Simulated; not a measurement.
# BH3Cl (doublet): from Hartree-Fock to the top rungs at distance Cl1–H2 along a hydrogen transfer = 1.189 Å, cc-pVDZ

How much of the correlation energy of BH3Cl (doublet) does each wave-function method recover here?

Computed with an electronic-structure code, Gaussian basis. Level: cc-pVDZ, core rule «outside noble gas», up to 6 orbitals frozen.

The runs, in order: UHF; CCSD(T) on ROHF; CCSD(T) on UHF; BCCD(T) on ROHF; CISD; CCSDT(Q) on ROHF; CCSDT(Q) on UHF; CASSCF and MRCISD+Q, 3 electrons in 3 orbitals; CASSCF and NEVPT2, 3 electrons in 3 orbitals; CASSCF and NEVPT2, 13 electrons in 11 orbitals.

12 further runs of the same task are left out: 5 for a known fault of the program, 1 for a mislabelled method, 6 that didn't finish.

## 1. The geometry

The geometry derives from fragments relaxed apart (PBE0/def2-TZVP) and kept rigid, so it is no stationary point. A hydrogen atom is moved between rigid fragments.

5 atoms, charge 0, spin multiplicity 2.

Atoms are counted from 1 here; the program's logs count them from 0.

Bond lengths: Cl1–H2 1.189 Å, B3–H4 1.191 Å, B3–H5 1.191 Å. Angles: H4–B3–H5 129.4°.

In the tables R marks a restricted open-shell determinant and U an unrestricted one; 'valence' is the active space of 13 electrons in 11 orbitals; 'pair' is the active space of 3 electrons in 3 orbitals; energies count from the table's Hartree-Fock row.

## 2. UHF

Input file in.yaml:

```yaml
crystal:
  periodic: [false, false, false]
  atoms:
    - {symbol: Cl, position_ang: [-0.852415, 0.000000, 0.000000]}
    - {symbol: H, position_ang: [0.336585, 0.000000, 0.000000]}
    - {symbol: B, position_ang: [2.249585, 0.000000, 0.000000]}
    - {symbol: H, position_ang: [2.758659, 0.000000, 1.077008]}
    - {symbol: H, position_ang: [2.758659, 0.000000, -1.077008]}
basis:
  gaussian: {orbitals: cc-pVDZ}
magnetization: {spin_polarized: true, initial_magnetization: 1}
hamiltonian: {xc: hf}
output: {orbitals: {seedname: orbitals}}
```

Launch:

```bash
dft run in.yaml --threads 1 --pin off --events-out ev --progress --plain --max-ram 2393MiB
```

Standard output:

```text
Functional definition: HF
  name "HF"
  cite "Fock, Z. Phys. 61, 126 (1930) doi:10.1007/BF01340294"
  parent pbe
  exchange = exact_x
  correlation = 0
457 factors; integrals over basis functions are off by at most 1.5e-3 eV
mean field evaluation 1: about -13218.7664 eV, gradient 1.1e1 eV
mean field evaluation 2: about -13218.7917 eV, gradient 1.1e1 eV
mean field evaluation 4: about -13219.9738 eV, gradient 1.4e0 eV
mean field evaluation 8: about -13220.0115 eV, gradient 6.2e-4 eV
mean field evaluation 16: about -13219.3937 eV, gradient 1.8e0 eV
mean field evaluation 32: about -13220.0115 eV, gradient 1.4e-5 eV
mean field -13220.01150113 eV, -485.8264618208 hartree, gradient 1.4e-5 eV, S^2 0.755239; 0 other end points of the search recorded, 0 dependent functions left out
reference -13220.01150113 eV, -485.8264618208 hartree; 13, 12 occupied and 34, 35 virtual orbitals, 457 factors
Total energy: -13220.01150113 eV, -485.8264618208 hartree
```

It took 0.51 s on 1 thread of Intel Xeon Platinum 8375C at 2.90GHz, shared host.

From the report: ⟨S²⟩ of the determinant 0.755 (pure doublet: 0.75).

## 3. CCSD(T) on ROHF

Changes to in.yaml since step 2:

```diff
@@ -10,4 +10,4 @@
   gaussian: {orbitals: cc-pVDZ}
-magnetization: {spin_polarized: true, initial_magnetization: 1}
-hamiltonian: {xc: hf}
-output: {orbitals: {seedname: orbitals}}
+magnetization: {spin_polarized: false, initial_magnetization: 1}
+correlation: {method: ccsd_t, electrons: outside_noble_gas}
+output: {forces: true}
```

The command is unchanged.

Standard output, shortened:

```text
Functional definition: HF
  name "HF"
  cite "Fock, Z. Phys. 61, 126 (1930) doi:10.1007/BF01340294"
  parent pbe
[...]
457 factors; integrals over basis functions are off by at most 1.5e-3 eV
[...]
mean field -13219.96050886 eV, -485.8245878896 hartree, gradient 1.4e-6 eV, S^2 0.750000; 3 other end points of the search recorded, 0 dependent functions left out
[...]
determinant -13219.96050886 eV, -485.8245878896 hartree, with singles and doubles -13226.89206706 eV, -486.0793179551 hartree
determinant -13218.44377340 eV, -485.7688488894 hartree, with singles and doubles -13225.57244889 eV, -486.0308228816 hartree
6 core orbitals not correlated: weight in the atoms' cores, before any rotation towards them, 1.000 or more for the frozen orbitals, at most 0.000 for the correlated occupied ones
reference -13219.96050886 eV, -485.8245878896 hartree; 7, 6 occupied and 34, 35 virtual orbitals, 457 factors
second order -5.94176696 eV of doubles, -0.03112732 eV of singles
cycle   1  -6.93157252 eV  change   -1.4e-5 eV  update   2.2e-4
[...]
cycle   7  -6.93159386 eV  change   -1.6e-6 eV  update   5.6e-7
perturbative correction -0.10908048 eV, -0.0040086338 hartree
[...]
Total energy: -13227.00118321 eV, -486.0833278995 hartree
Atom 0 at    -0.852415     0.000000     0.000000 Å, force    -5.627000     0.000000     0.000000 eV/Å
Atom 1 at     0.336585     0.000000     0.000000 Å, force     4.978746     0.000000    -0.000000 eV/Å
Atom 2 at     2.249585     0.000000     0.000000 Å, force     0.387342    -0.000000    -0.000000 eV/Å
Atom 3 at     2.758659     0.000000     1.077008 Å, force     0.130456    -0.000000     0.335200 eV/Å
Atom 4 at     2.758659     0.000000    -1.077008 Å, force     0.130456     0.000000    -0.335200 eV/Å
Dipole moment:     0.438158    -0.000000     0.000000 e Å
```

Run time: 6.5 s. Hardware: 1 thread of Intel Xeon Platinum 8375C at 2.90GHz, shared host.

From the report: correlation -7.0407 eV; T1 0.011; largest double amplitude 0.05.

## 4. CCSD(T) on UHF

Changes to in.yaml since step 3:

```diff
@@ -10,3 +10,3 @@
   gaussian: {orbitals: cc-pVDZ}
-magnetization: {spin_polarized: false, initial_magnetization: 1}
+magnetization: {spin_polarized: true, initial_magnetization: 1}
 correlation: {method: ccsd_t, electrons: outside_noble_gas}
```

The command is unchanged.

Standard output, shortened:

```text
Functional definition: HF
  name "HF"
  cite "Fock, Z. Phys. 61, 126 (1930) doi:10.1007/BF01340294"
  parent pbe
[...]
457 factors; integrals over basis functions are off by at most 1.5e-3 eV
[...]
mean field -13220.01150113 eV, -485.8264618209 hartree, gradient 3.5e-6 eV, S^2 0.755240; 3 other end points of the search recorded, 0 dependent functions left out
determinant -13220.01150113 eV, -485.8264618209 hartree, with singles and doubles -13226.89292544 eV, -486.0793494998 hartree
determinant -13218.56891350 eV, -485.7734477033 hartree, with singles and doubles -13225.57373862 eV, -486.0308702784 hartree
6 core orbitals not correlated: weight in the atoms' cores, before any rotation towards them, 1.000 or more for the frozen orbitals, at most 0.000 for the correlated occupied ones
reference -13220.01150113 eV, -485.8264618209 hartree; 7, 6 occupied and 34, 35 virtual orbitals, 457 factors
second order -5.92411602 eV of doubles, -0.00000000 eV of singles
cycle   1  -6.88145810 eV  change   -3.4e-5 eV  update   2.2e-4
[...]
cycle   7  -6.88148601 eV  change   -1.5e-6 eV  update   5.8e-7
perturbative correction -0.10834228 eV, -0.0039815053 hartree
[...]
Total energy: -13227.00132942 eV, -486.0833332727 hartree
Atom 0 at    -0.852415     0.000000     0.000000 Å, force    -5.626890    -0.000000    -0.000000 eV/Å
Atom 1 at     0.336585     0.000000     0.000000 Å, force     4.978420    -0.000000     0.000000 eV/Å
Atom 2 at     2.249585     0.000000     0.000000 Å, force     0.388000     0.000000    -0.000000 eV/Å
Atom 3 at     2.758659     0.000000     1.077008 Å, force     0.130235    -0.000000     0.335080 eV/Å
Atom 4 at     2.758659     0.000000    -1.077008 Å, force     0.130235     0.000000    -0.335080 eV/Å
Dipole moment:     0.438205    -0.000000     0.000000 e Å
```

It took 6.5 s on 1 thread of Intel Xeon Platinum 8375C at 2.90GHz, shared host.

From the report: ⟨S²⟩ of the determinant 0.755 (pure doublet: 0.75); correlation -6.9898 eV; T1 0.008; largest double amplitude 0.05.

## 5. BCCD(T) on ROHF

Changes to in.yaml since step 4:

```diff
@@ -10,4 +10,3 @@
   gaussian: {orbitals: cc-pVDZ}
-magnetization: {spin_polarized: true, initial_magnetization: 1}
-correlation: {method: ccsd_t, electrons: outside_noble_gas}
-output: {forces: true}
+magnetization: {spin_polarized: false, initial_magnetization: 1}
+correlation: {method: bccd_t, electrons: outside_noble_gas}
```

The command is unchanged.

Standard output, shortened:

```text
Functional definition: HF
  name "HF"
  cite "Fock, Z. Phys. 61, 126 (1930) doi:10.1007/BF01340294"
  parent pbe
[...]
457 factors; integrals over basis functions are off by at most 1.5e-3 eV
[...]
mean field -13219.96050886 eV, -485.8245878896 hartree, gradient 1.4e-6 eV, S^2 0.750000; 3 other end points of the search recorded, 0 dependent functions left out
[...]
determinant -13219.96050886 eV, -485.8245878896 hartree, with singles and doubles -13226.89206706 eV, -486.0793179551 hartree
determinant -13218.44377340 eV, -485.7688488894 hartree, with singles and doubles -13225.57244889 eV, -486.0308228816 hartree
6 core orbitals not correlated: weight in the atoms' cores, before any rotation towards them, 1.000 or more for the frozen orbitals, at most 0.000 for the correlated occupied ones
reference -13219.96050886 eV, -485.8245878896 hartree; 7, 6 occupied and 34, 35 virtual orbitals, 457 factors
second order -5.94176696 eV of doubles, -0.03112732 eV of singles
cycle   1  -6.93072597 eV  change    8.3e-4 eV  update   2.1e-3
[...]
cycle   6  -6.92980392 eV  change   -6.4e-6 eV  update   1.3e-5
perturbative correction -0.11094539 eV, -0.0040771677 hartree
Total energy: -13227.00125817 eV, -486.0833306541 hartree
```

Run time: 2.8 s. Hardware: 1 thread of Intel Xeon Platinum 8375C at 2.90GHz, shared host.

From the report: correlation -7.0407 eV; largest double amplitude 0.05.

## 6. CISD

Changes to in.yaml since step 5:

```diff
@@ -11,2 +11,2 @@
 magnetization: {spin_polarized: false, initial_magnetization: 1}
-correlation: {method: bccd_t, electrons: outside_noble_gas}
+correlation: {active_space: {ras: {orbitals: [6, 1, 34], electrons: 13, max_holes: 2, max_particles: 2}, fixed_orbitals: true}}
```

The command is unchanged.

Standard output:

```text
Functional definition: HF
  name "HF"
  cite "Fock, Z. Phys. 61, 126 (1930) doi:10.1007/BF01340294"
  parent pbe
  exchange = exact_x
  correlation = 0
457 factors; integrals over basis functions are off by at most 1.5e-3 eV
mean field evaluation 1: about -13218.7699 eV, gradient 1.4e1 eV
mean field evaluation 2: about -13218.7945 eV, gradient 1.4e1 eV
mean field evaluation 4: about -13219.9396 eV, gradient 1.4e0 eV
mean field evaluation 8: about -13219.9605 eV, gradient 2.7e-3 eV
mean field evaluation 16: about -13219.1472 eV, gradient 3.8e0 eV
mean field -13219.96050886 eV, -485.8245878896 hartree, gradient 1.4e-6 eV, S^2 0.750000; 2 other end points of the search recorded, 0 dependent functions left out
reference -13219.96050886 eV, -485.8245878896 hartree; 13, 12 occupied and 34, 35 virtual orbitals, 457 factors
state -13226.37397944 eV, -486.0602785860 hartree
Total energy: -13226.37397944 eV, -486.0602785860 hartree
```

It took 3.9 s on 1 thread of Intel Xeon Platinum 8375C at 2.90GHz, shared host.

From the report: 29,323 determinants.

## 7. CCSDT(Q) on ROHF

Changes to in.yaml since step 6:

```diff
@@ -11,2 +11,2 @@
 magnetization: {spin_polarized: false, initial_magnetization: 1}
-correlation: {active_space: {ras: {orbitals: [6, 1, 34], electrons: 13, max_holes: 2, max_particles: 2}, fixed_orbitals: true}}
+correlation: {method: ccsdt_q, electrons: outside_noble_gas}
```

Same command.

Standard output, shortened:

```text
Functional definition: HF
  name "HF"
  cite "Fock, Z. Phys. 61, 126 (1930) doi:10.1007/BF01340294"
  parent pbe
[...]
864 factors; integrals over basis functions are off by at most 2.4e-7 eV
[...]
mean field -13219.96052396 eV, -485.8245884446 hartree, gradient 2.1e-6 eV, S^2 0.750000; 3 other end points of the search recorded, 0 dependent functions left out
[...]
determinant -13219.96052396 eV, -485.8245884446 hartree, with singles and doubles -13226.89209104 eV, -486.0793188362 hartree
determinant -13218.44381776 eV, -485.7688505196 hartree, with singles and doubles -13225.57250035 eV, -486.0308247730 hartree
6 core orbitals not correlated: weight in the atoms' cores, before any rotation towards them, 1.000 or more for the frozen orbitals, at most 0.000 for the correlated occupied ones
reference -13219.96052396 eV, -485.8245884446 hartree; 7, 6 occupied and 34, 35 virtual orbitals, 864 factors
second order -5.94180013 eV of doubles, -0.03112741 eV of singles
cycle   1  -6.69760652 eV  change   -7.2e-1 eV  update   5.9e-2
[...]
cycle  15  -7.05779338 eV  change   -1.3e-6 eV  update   9.8e-7
perturbative correction -0.00790087 eV, -0.0002903517 hartree
Total energy: -13227.02621822 eV, -486.0842479190 hartree
```

It took 48 s on 1 thread of Intel Xeon Platinum 8375C at 2.90GHz, shared host; peak memory 0.71 GiB.

From the report: correlation -7.0657 eV; T1 0.012; largest double amplitude 0.05.

(Part 1 of 2 ends here.)
